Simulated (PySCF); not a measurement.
PySCF input (M06-2X/def2-TZVPD):

```python
from pyscf import gto, scf, dft

mol = gto.M(
    atom='''
    C     0.00476229    0.43392420   -0.00203639
    C     1.18383408   -0.15360148    0.00493325
    F    -1.14596015   -0.26718838   -0.00280751
    H    -0.17580160    1.50100015   -0.00772733
    H     1.28003303   -1.23028006    0.01036986
    H     2.07783169    0.45203897    0.00524394
    ''',
    basis='def2-tzvpd',
    charge=0,
    spin=2,
    verbose=4,
)

mf = dft.UKS(mol, xc='m062x').density_fit(auxbasis='def2-universal-jkfit')
mf.grids.level = 4
mf.conv_tol = 1e-9
mf.max_cycle = 100
mf.max_memory = 1500
mf.kernel()
if not mf.converged:
    mf = mf.newton()
    mf.kernel(mf.make_rdm1())
for _ in range(2):
    mo, _, stable, _ = mf.stability(return_status=True)
    if stable:
        break
    mf.kernel(mf.make_rdm1(mo, mf.mo_occ))
mf.analyze()
```

Output:

```
PySCF version 2.14.0

[INPUT] verbose = 4
[INPUT] num. atoms = 6
[INPUT] num. electrons = 24
[INPUT] charge = 0
[INPUT] spin (= nelec alpha-beta = 2S) = 2
[INPUT] symmetry False subgroup None
[INPUT] Mole.unit = angstrom
[INPUT] Symbol           X                Y                Z      unit          X                Y                Z       unit  Magmom
[INPUT]  1 C      0.004762290000   0.433924200000  -0.002036390000 AA    0.008999423826   0.819997896821  -0.003848219383 Bohr   0.0
[INPUT]  2 C      1.183834080000  -0.153601480000   0.004933250000 AA    2.237122188126  -0.290264729528   0.009322491404 Bohr   0.0
[INPUT]  3 F     -1.145960150000  -0.267188380000  -0.002807510000 AA   -2.165550833165  -0.504912861866  -0.005305424992 Bohr   0.0
[INPUT]  4 H     -0.175801600000   1.501000150000  -0.007727330000 AA   -0.332216876260   2.836479196431  -0.014602537374 Bohr   0.0
[INPUT]  5 H      1.280033030000  -1.230280060000   0.010369860000 AA    2.418911857097  -2.324892369913   0.019596195350 Bohr   0.0
[INPUT]  6 H      2.077831690000   0.452038970000   0.005243940000 AA    3.926532827042   0.854229850930   0.009909610414 Bohr   0.0

nuclear repulsion = 67.55382768604
number of shells = 55
number of NR pGTOs = 192
number of NR cGTOs = 141
basis = def2-tzvpd
ecp = {}

******** <class 'pyscf.df.df_jk.DFUKS'> ********
method = DFUKS
initial guess = minao
damping factor = 0
level_shift factor = 0
DIIS = <class 'pyscf.scf.diis.CDIIS'>
diis_start_cycle = 1
diis_space = 8
diis_damp = 0
SCF conv_tol = 1e-09
SCF conv_tol_grad = None
SCF max_cycles = 100
direct_scf = False
number electrons alpha = 13  beta = 11
XC library pyscf.dft.libxc version 7.1.2
    S. Lehtola, C. Steigemann, M. J. T. Oliveira, and M. A. L. Marques,  SoftwareX 7, 1–5 (2018)
XC functionals = m062x
    Y. Zhao and D. G. Truhlar,  Theor. Chem. Acc. 120, 215 (2008)
    Y. Zhao and D. G. Truhlar,  Theor. Chem. Acc. 120, 215 (2008)
radial grids:
    Treutler-Ahlrichs [JCP 102, 346 (1995); DOI:10.1063/1.469408] (M4) radial grids

becke partition: Becke, JCP 88, 2547 (1988); DOI:10.1063/1.454033
pruning grids: <function nwchem_prune>
grids dens level: 4
symmetrized grids: False
atomic radii adjust function: <function treutler_atomic_radii_adjust>
small_rho_cutoff = 0
Set gradient conv threshold to 3.16228e-05
tot grids = 133176
******** <class 'pyscf.df.df.DF'> ********
auxbasis = def2-universal-jkfit
init E= -178.11402156112
  alpha nocc = 13  HOMO = -0.0185182422060599  LUMO = 0.0147802057607074
  beta  nocc = 11  HOMO = -0.422103793945663  LUMO = -0.295167783817131

[...]
  beta  nocc = 11  HOMO = -0.454573431388404  LUMO = -0.124338640222284
  HOMO = -0.162087082548  LUMO = -0.124338640222  gap/eV = 1.02719
Extra cycle  E= -177.654285481892  delta_E= -6.99e-11  |g|= 6.44e-06  |ddm|= 3.11e-05
converged SCF energy = -177.654285481892  <S^2> = 2.0090609  2S+1 = 3.0060345
uhf_internal: lowest eigs of H = [0.18267795 0.23307744 0.26019908]
<class 'pyscf.df.df_jk.DFUKS'> wavefunction is stable in the internal stability analysis
**** SCF Summaries ****
Total Energy =                        -177.654285481892060
Nuclear Repulsion Energy =              67.553827686039966
One-electron Energy =                 -376.771197260917006
Two-electron Energy =                  131.563084092984980
Two-electron Coulomb Energy =          153.939598215700101
DFT Exchange-Correlation Energy =      -22.376514122715122
HOMO-LUMO gap [eV] =                     1.027187435773404
**** MO energy ****
                             alpha | beta                alpha | beta
MO #1   energy= -25.2659221634394  | -25.2616886489237  occ= 1 | 1
MO #2   energy= -10.6093355213329  | -10.6010383556603  occ= 1 | 1
MO #3   energy= -10.5569171224967  | -10.5500309502898  occ= 1 | 1
MO #4   energy= -1.37812591052698  | -1.3652040467111   occ= 1 | 1
MO #5   energy= -0.916611240142526 | -0.860292734884279 occ= 1 | 1
MO #6   energy= -0.715981544106647 | -0.68593521598476  occ= 1 | 1
MO #7   energy= -0.628337781823927 | -0.613359154074853 occ= 1 | 1
MO #8   energy= -0.589467177592366 | -0.566255702904037 occ= 1 | 1
MO #9   energy= -0.585888078146014 | -0.536506221523862 occ= 1 | 1
MO #10  energy= -0.500780764123547 | -0.490253061936638 occ= 1 | 1
MO #11  energy= -0.464035653416882 | -0.454573431388404 occ= 1 | 1
MO #12  energy= -0.407712740245145 | -0.124338640222284 occ= 1 | 0
MO #13  energy= -0.162087082547803 | 0.00987105560592028 occ= 1 | 0
MO #14  energy= 0.0268303113697423 | 0.0400846034761598 occ= 0 | 0
MO #15  energy= 0.0431681533378003 | 0.0623842151660499 occ= 0 | 0
MO #16  energy= 0.0638508004810726 | 0.0684147767088499 occ= 0 | 0
MO #17  energy= 0.0920801782628828 | 0.0836903822205536 occ= 0 | 0
MO #18  energy= 0.0943317312199041 | 0.0891040355368223 occ= 0 | 0
MO #19  energy= 0.110217801319626  | 0.0920243666641339 occ= 0 | 0
MO #20  energy= 0.1231956512749    | 0.104268160218616  occ= 0 | 0
MO #21  energy= 0.15599310675598   | 0.147388692385981  occ= 0 | 0
MO #22  energy= 0.164269543366036  | 0.152091294022059  occ= 0 | 0
MO #23  energy= 0.178707590466186  | 0.161432305227864  occ= 0 | 0
MO #24  energy= 0.207056060779842  | 0.193141660083646  occ= 0 | 0
MO #25  energy= 0.208043433676427  | 0.205842559799171  occ= 0 | 0
MO #26  energy= 0.22854710055317   | 0.233717238519079  occ= 0 | 0
MO #27  energy= 0.25083112815806   | 0.236788800011419  occ= 0 | 0
MO #28  energy= 0.256146085342064  | 0.249692956726089  occ= 0 | 0
MO #29  energy= 0.269773118263247  | 0.254985325241213  occ= 0 | 0
MO #30  energy= 0.296709634134889  | 0.274889757992242  occ= 0 | 0
MO #31  energy= 0.300419144264605  | 0.27815077519688   occ= 0 | 0
MO #32  energy= 0.310879258402975  | 0.296393092216169  occ= 0 | 0
MO #33  energy= 0.316886943728304  | 0.306436288633331  occ= 0 | 0
MO #34  energy= 0.354290925733105  | 0.308196094043653  occ= 0 | 0
MO #35  energy= 0.367704402216737  | 0.328475219567521  occ= 0 | 0
MO #36  energy= 0.380743018820444  | 0.33750503112398   occ= 0 | 0
MO #37  energy= 0.39598739708089   | 0.349614796884771  occ= 0 | 0
MO #38  energy= 0.397091533355224  | 0.360425103879778  occ= 0 | 0
MO #39  energy= 0.398337126317542  | 0.390275964745568  occ= 0 | 0
MO #40  energy= 0.408573178055789  | 0.393724838882973  occ= 0 | 0
MO #41  energy= 0.426188156736859  | 0.405650418260458  occ= 0 | 0
MO #42  energy= 0.446964893365324  | 0.435616325086674  occ= 0 | 0
MO #43  energy= 0.462215394892355  | 0.446511617417314  occ= 0 | 0
MO #44  energy= 0.474923772358088  | 0.44831161710848   occ= 0 | 0
MO #45  energy= 0.477810317891165  | 0.462751026077247  occ= 0 | 0
MO #46  energy= 0.508721830414746  | 0.486341523613005  occ= 0 | 0
MO #47  energy= 0.537646956334374  | 0.488412895967322  occ= 0 | 0
MO #48  energy= 0.57608002343089   | 0.531394874832827  occ= 0 | 0
MO #49  energy= 0.648047045478326  | 0.625171939944336  occ= 0 | 0
MO #50  energy= 0.662681953070067  | 0.649534766666928  occ= 0 | 0
MO #51  energy= 0.675037259536231  | 0.664739518877085  occ= 0 | 0
MO #52  energy= 0.691558581235455  | 0.680803916503248  occ= 0 | 0
MO #53  energy= 0.69801441251858   | 0.685512154674074  occ= 0 | 0
MO #54  energy= 0.7242498575728    | 0.701571391247005  occ= 0 | 0
MO #55  energy= 0.74105464274028   | 0.722588063558353  occ= 0 | 0
MO #56  energy= 0.752947650967747  | 0.744985650161611  occ= 0 | 0
MO #57  energy= 0.786915752525813  | 0.795249954438666  occ= 0 | 0
MO #58  energy= 0.800803923648115  | 0.80199750792645   occ= 0 | 0
MO #59  energy= 0.808100212103331  | 0.806185600628973  occ= 0 | 0
MO #60  energy= 0.844380471233447  | 0.836831993212332  occ= 0 | 0
MO #61  energy= 0.856701878585716  | 0.878095506970286  occ= 0 | 0
MO #62  energy= 0.949242701026645  | 0.943064045234394  occ= 0 | 0
MO #63  energy= 1.02398439482723   | 1.02717247558548   occ= 0 | 0
MO #64  energy= 1.04850568244052   | 1.04535948050424   occ= 0 | 0
MO #65  energy= 1.05012661619544   | 1.04771557585878   occ= 0 | 0
MO #66  energy= 1.08760026195178   | 1.08337330174678   occ= 0 | 0
MO #67  energy= 1.16403541938356   | 1.14317711673278   occ= 0 | 0
MO #68  energy= 1.21741232483365   | 1.22461181849936   occ= 0 | 0
MO #69  energy= 1.22348581245743   | 1.22504551418838   occ= 0 | 0
MO #70  energy= 1.31987017555778   | 1.31467101364164   occ= 0 | 0
MO #71  energy= 1.3255048087689    | 1.32499308558385   occ= 0 | 0
MO #72  energy= 1.4193569529102    | 1.42110775979774   occ= 0 | 0
MO #73  energy= 1.44318385907077   | 1.44333442601473   occ= 0 | 0
MO #74  energy= 1.52622507377244   | 1.58101467136022   occ= 0 | 0
MO #75  energy= 1.65841947320175   | 1.67656792361252   occ= 0 | 0
MO #76  energy= 1.764547783305     | 1.79906296411324   occ= 0 | 0
MO #77  energy= 1.80764881396251   | 1.82636236951132   occ= 0 | 0
MO #78  energy= 1.84553576589012   | 1.87006553622533   occ= 0 | 0
MO #79  energy= 1.85670715133855   | 1.87363566426793   occ= 0 | 0
MO #80  energy= 1.90793037522658   | 1.92998930167155   occ= 0 | 0
MO #81  energy= 1.93108720364852   | 1.95046456758346   occ= 0 | 0
MO #82  energy= 1.97026597106242   | 1.98524175180904   occ= 0 | 0
MO #83  energy= 2.02126605279445   | 2.02642090447587   occ= 0 | 0
MO #84  energy= 2.08701885208674   | 2.1012328726743    occ= 0 | 0
MO #85  energy= 2.18256700215053   | 2.21053268544902   occ= 0 | 0
MO #86  energy= 2.26220738553545   | 2.27570652331066   occ= 0 | 0
MO #87  energy= 2.32273470706992   | 2.33425386865524   occ= 0 | 0
MO #88  energy= 2.36978639502862   | 2.3829065090382    occ= 0 | 0
MO #89  energy= 2.39346705801381   | 2.40378881368718   occ= 0 | 0
MO #90  energy= 2.41318939897045   | 2.44040690118964   occ= 0 | 0
MO #91  energy= 2.47028152925859   | 2.49653553497039   occ= 0 | 0
MO #92  energy= 2.55731759607209   | 2.57116047547232   occ= 0 | 0
MO #93  energy= 2.56767550322923   | 2.58280762125343   occ= 0 | 0
MO #94  energy= 2.59994453841879   | 2.68091276497731   occ= 0 | 0
MO #95  energy= 2.7185610924949    | 2.74801583803402   occ= 0 | 0
MO #96  energy= 2.75514303148268   | 2.7823772325593    occ= 0 | 0
MO #97  energy= 2.82495681409897   | 2.83819866461756   occ= 0 | 0
MO #98  energy= 2.86070780902806   | 2.8969651788758    occ= 0 | 0
MO #99  energy= 2.87367834710698   | 2.91488513973575   occ= 0 | 0
MO #100 energy= 2.94823446135176   | 2.99372769214206   occ= 0 | 0
MO #101 energy= 3.00369102736154   | 3.04367571304447   occ= 0 | 0
MO #102 energy= 3.03236938953854   | 3.05575368629982   occ= 0 | 0
MO #103 energy= 3.07340829111782   | 3.12103728570278   occ= 0 | 0
MO #104 energy= 3.12260183957062   | 3.20282143098137   occ= 0 | 0
[...]
```

This state (charge 0, triplet) is run at the relaxed geometry of the species with charge 0 and multiplicity 1, and is a spin state other than that species' own.
